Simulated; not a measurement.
In the unnamed program at the PBE level (PAW), MgSiN2 in the orthorhombic phase (Pna2_1; Mg on 4a, Si on 4a, N on 4a, N on 4a) relaxes to a = 5.312 Å, b = 6.500 Å, c = 5.030 Å. Mg has 4 nearest neighbours from 2.08 Å (tetrahedral); Si has 4 nearest neighbours from 1.75 Å (tetrahedral). Its formation energy from the elements is -1139 meV/atom, with no fitted shifts.

It is gapped at this level: 3.97 eV (indirect).

Measured, for comparison: gap (eV) 5.60 [soft X-ray absorption and emission; room temperature; as given in Dangqi Fang, Journal of Applied Physics (2021), arXiv:2108.07545] against 3.97. The calculation is for a static lattice.

Symmetry was held in the PBE relaxation. The references are the lowest solids computed at this level, not always the standard phases (solids in place of the gases).

Potentials: the earlier of the program's two PAW sets.
